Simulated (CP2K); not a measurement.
**NClO (nitrosyl chloride): HF/3-21G**

What is the energy change on altering one bond length of NClO (nitrosyl chloride) at HF/3-21G? 

The results are computed with CP2K 2026.2.

7 further runs of the same task are left out: 7 that didn't finish.

**Measured values to compare with.**

From NIST CCCBDB, for the gas: dipole moment 1.9 D.

The results are compared with them further down.

## (1) Starting point

NClO: 3 atoms, total charge 0, spin state singlet. SMILES: `O=NCl`. The coordinates come from a PBE0-D4/def2-TZVP relaxation.

Bond lengths: O1–N2 1.127 Å, N2–Cl3 1.944 Å. Angles: O1–N2–Cl3 113.9°.

## (2) A single-point energy at HF/3-21G

The input, job.inp:

```
&FORCE_EVAL
   METHOD QUICKSTEP
   &DFT
      BASIS_SET_FILE_NAME ./3_21g.basis
      POTENTIAL_FILE_NAME POTENTIAL
      ! Quickstep
      &QS
         METHOD GAPW
         EPS_DEFAULT 1.0E-10
      &END
      ! real-space grids
      &MGRID
         CUTOFF 280
         REL_CUTOFF 50
         NGRIDS 4
      &END
      &POISSON
         PERIODIC NONE
         POISSON_SOLVER MULTIPOLE
      &END
      &SCF
         SCF_GUESS ATOMIC
         EPS_SCF 1.0E-07
         MAX_SCF 80
         ADDED_MOS 10
         &DIAGONALIZATION
            ALGORITHM STANDARD
         &END
         &MIXING
            METHOD DIRECT_P_MIXING
            ALPHA 0.4
         &END
      &END
      &XC
         &XC_FUNCTIONAL NONE
         &END
         &HF
            FRACTION 1
            &SCREENING
               EPS_SCHWARZ 1.0E-10
            &END
            &MEMORY
               MAX_MEMORY 1050
            &END
         &END
      &END
      &PRINT
         &MOMENTS
            PERIODIC F
            REFERENCE COM
            MAX_MOMENT 1
         &END
         &MO ON
            ENERGIES T
            OCCUPATION_NUMBERS T
            NDIGITS 6
            &EACH
               QS_SCF 0
            &END
            ADD_LAST NUMERIC
         &END
         &LOWDIN ON
         &END
         &HIRSHFELD OFF
         &END
         &MO_MOLDEN ON
            NDIGITS 8
         &END
      &END
   &END
   ! atoms, cell and kinds
   &SUBSYS
      ! vacuum box
      &CELL
         ABC 9.1 8.5 8
         PERIODIC NONE
      &END
      &COORD
         O      5.576105     3.742495     4.495960
         N      4.628075     3.481275     3.946240
         Cl     3.523895     5.018725     3.504040
      &END
      &KIND O
         BASIS_SET 3-21G
         POTENTIAL ALL
         LEBEDEV_GRID 194
         RADIAL_GRID 100
      &END
      &KIND N
         BASIS_SET 3-21G
         POTENTIAL ALL
         LEBEDEV_GRID 194
         RADIAL_GRID 100
      &END
      &KIND Cl
         BASIS_SET 3-21G
         POTENTIAL ALL
         LEBEDEV_GRID 194
         RADIAL_GRID 100
      &END
   &END
&END

&GLOBAL
   PROJECT job
   RUN_TYPE ENERGY
   PRINT_LEVEL MEDIUM
&END
```

Started as:

```bash
OMP_NUM_THREADS=1 cp2k.psmp -i job.inp -o job.out
```

Output:

```text
CP2K| version string:                                       CP2K version 2026.2
[...]
 GLOBAL| Method name                                                        CP2K
[...]
 GLOBAL| Run type                                                         ENERGY
[...]
 DFT| Spin restricted Kohn-Sham (RKS) calculation                            RKS
 DFT| Multiplicity                                                             1
[...]
 DFT| Charge                                                                   0
[...]
 QS| Method:                                                                GAPW
[...]
 QS| Density cutoff [a.u.]:                                                140.0
[...]
 QS| Relative density cutoff [a.u.]:                                        25.0
[...]
                             - Atoms:                                          3
[...]
                             - Spherical basis functions:                     31
[...]
 Number of electrons:                                                         32
[...]
     1 P_Mix/Diag. 0.40E+00    0.5     0.34115470      -586.1890124221 -5.86E+02
[...]
    21 DIIS/Diag.  0.14E-06    0.2     0.00000008      -585.7494048994 -5.68E-13
  *** SCF run converged in    21 steps ***
[...]
  Overlap energy of the core charge distribution:               0.00000059047285
  Self energy of the core charge distribution:               -319.55212336776242
  Core Hamiltonian energy:                                   -277.20246081456867
  Hartree energy:                                              55.83254557126277
  Exchange-correlation energy:                                  0.00000000000000
  Hartree-Fock Exchange energy:                               -42.11641635604484
[...]
                     Mulliken Population Analysis
 #  Atom  Element  Kind  Atomic population                           Net charge
       1     O        1          8.231265                             -0.231265
       2     N        2          6.640032                              0.359968
       3     Cl       3         17.128703                             -0.128703
 # Total charge                             32.000000                  0.000000
[...]
  Dipole moment [Debye]
    X=  0.1207488E+01 Y= -0.1470638E+01 Z=  0.5087641E+00  Total=      1.9696812
 ENERGY| Total FORCE_EVAL ( QS ) energy [hartree]           -585.749404899404226
[...]
```

Run time: 5.1 s. Hardware: 1 thread of Intel Xeon 6975P-C (Granite Rapids), shared host; peak memory 0.42 GiB.

## (3) The distorted shape at the same level

The input, qs.inp:

```
&GLOBAL
 PROJECT_NAME qs
 RUN_TYPE ENERGY
 PRINT_LEVEL MEDIUM
&END GLOBAL
&FORCE_EVAL
 METHOD QUICKSTEP
 &DFT
  BASIS_SET_FILE_NAME ./3_21g.basis
  POTENTIAL_FILE_NAME POTENTIAL
  &QS
   METHOD GAPW
   EPS_DEFAULT 1.0E-10
  &END QS
  &MGRID
   CUTOFF 280
   REL_CUTOFF 50
   NGRIDS 4
  &END MGRID
  &POISSON
   PERIODIC NONE
   POISSON_SOLVER MULTIPOLE
  &END POISSON
  &SCF
   SCF_GUESS ATOMIC
   EPS_SCF 1.0E-07
   MAX_SCF 100
   ADDED_MOS 10
   &DIAGONALIZATION
    ALGORITHM STANDARD
   &END DIAGONALIZATION
   &MIXING
    METHOD DIRECT_P_MIXING
    ALPHA 0.4
   &END MIXING
  &END SCF
  ! exchange and correlation
  &XC
   &XC_FUNCTIONAL NONE
   &END XC_FUNCTIONAL
   ! exact exchange
   &HF
    FRACTION 1
    &SCREENING
     EPS_SCHWARZ 1.0E-10
    &END SCREENING
    &MEMORY
     MAX_MEMORY 1050
    &END MEMORY
   &END HF
  &END XC
  ! extra output
  &PRINT
   &MOMENTS
    PERIODIC F
    REFERENCE COM
    MAX_MOMENT 1
   &END MOMENTS
   &MO ON
    ENERGIES T
    OCCUPATION_NUMBERS T
    NDIGITS 6
    &EACH
     QS_SCF 0
    &END EACH
    ADD_LAST NUMERIC
   &END MO
   &LOWDIN ON
   &END LOWDIN
   &HIRSHFELD OFF
   &END HIRSHFELD
  &END PRINT
 &END DFT
 ! structure
 &SUBSYS
  ! vacuum box
  &CELL
   ABC 10.4 10.4 8.5
   PERIODIC NONE
  &END CELL
  &COORD
   O      2.325071    -2.183235     1.044510
   N      1.377041    -2.444455     0.494790
   Cl    -1.052130     0.937900    -0.478040
  &END COORD
  &TOPOLOGY
   &CENTER_COORDINATES
   &END CENTER_COORDINATES
  &END TOPOLOGY
  &KIND O
   BASIS_SET 3-21G
   POTENTIAL ALL
   LEBEDEV_GRID 194
   RADIAL_GRID 100
  &END KIND
  &KIND N
   BASIS_SET 3-21G
   POTENTIAL ALL
   LEBEDEV_GRID 194
   RADIAL_GRID 100
  &END KIND
  &KIND Cl
   BASIS_SET 3-21G
   POTENTIAL ALL
   LEBEDEV_GRID 194
   RADIAL_GRID 100
  &END KIND
 &END SUBSYS
&END FORCE_EVAL
```

Started as:

```bash
OMP_NUM_THREADS=1 cp2k.psmp -i qs.inp > qs.out 2>&1
```

Output:

```text
CP2K| version string:                                       CP2K version 2026.2
[...]
 GLOBAL| Method name                                                        CP2K
[...]
 GLOBAL| Run type                                                         ENERGY
[...]
 DFT| Spin restricted Kohn-Sham (RKS) calculation                            RKS
 DFT| Multiplicity                                                             1
[...]
 DFT| Charge                                                                   0
[...]
 QS| Method:                                                                GAPW
[...]
 QS| Density cutoff [a.u.]:                                                140.0
[...]
 QS| Relative density cutoff [a.u.]:                                        25.0
[...]
                             - Atoms:                                          3
[...]
                             - Spherical basis functions:                     31
[...]
 Number of electrons:                                                         32
[...]
     1 P_Mix/Diag. 0.40E+00    0.5     0.33737168      -585.8826594820 -5.86E+02
[...]
    46 DIIS/Diag.  0.18E-06    0.2     0.00000008      -585.6178563691 -7.96E-13
  *** SCF run converged in    46 steps ***
[...]
  Overlap energy of the core charge distribution:               0.00000059046490
  Self energy of the core charge distribution:               -319.55212336776242
  Core Hamiltonian energy:                                   -277.72368857901398
  Hartree energy:                                              56.34565466213392
  Exchange-correlation energy:                                  0.00000000000000
  Hartree-Fock Exchange energy:                               -41.89012504988622
[...]
                     Mulliken Population Analysis
 #  Atom  Element  Kind  Atomic population                           Net charge
       1     O        1          8.076171                             -0.076171
       2     N        2          6.302650                              0.697350
       3     Cl       3         17.621179                             -0.621179
 # Total charge                             32.000000                 -0.000000
[...]
  Dipole moment [Debye]
    X=  0.7942019E+01 Y= -0.9772532E+01 Z=  0.3325129E+01  Total=     13.0243818
 ENERGY| Total FORCE_EVAL ( QS ) energy [hartree]           -585.617856369087463
[...]
```

Wall time 13 s (1 thread of Intel Xeon 6975P-C (Granite Rapids), shared host); peak memory 0.53 GiB.

## (4) Outcome

At HF/3-21G:

| quantity | value |
| --- | --- |
| first shape: total energy | -585.74940 Eh |
| first shape: dipole moment | 1.97 D |
| first shape: HOMO energy | -11.63 eV |
| first shape: LUMO energy | 1.15 eV |
| first shape: HOMO–LUMO gap | 12.78 eV |
| distorted shape: total energy | -585.61786 Eh |
| distorted shape: dipole moment | 13.02 D |
| distorted shape: HOMO energy | -7.83 eV |
| distorted shape: LUMO energy | -4.24 eV |
| distorted shape: HOMO–LUMO gap | 3.58 eV |
| energy change with the N2–Cl3 bond stretched from 1.944 to 4.276 Å | 3.580 eV |

One bond (distorted shape) is far stretched, which a spin-restricted single reference describes badly; a broken-symmetry solution may lie lower. With the N2–Cl3 bond stretched from 1.944 to 4.276 Å the energy rises by 3.58 eV (83 kcal/mol). The first shape isn't relaxed at this level, so the change isn't measured from a minimum. A restricted reference can't describe the breaking bond well at this length. The measured dipole moment is 1.90 D (NIST CCCBDB); the computed value is 0.07 D (4 %) too high.
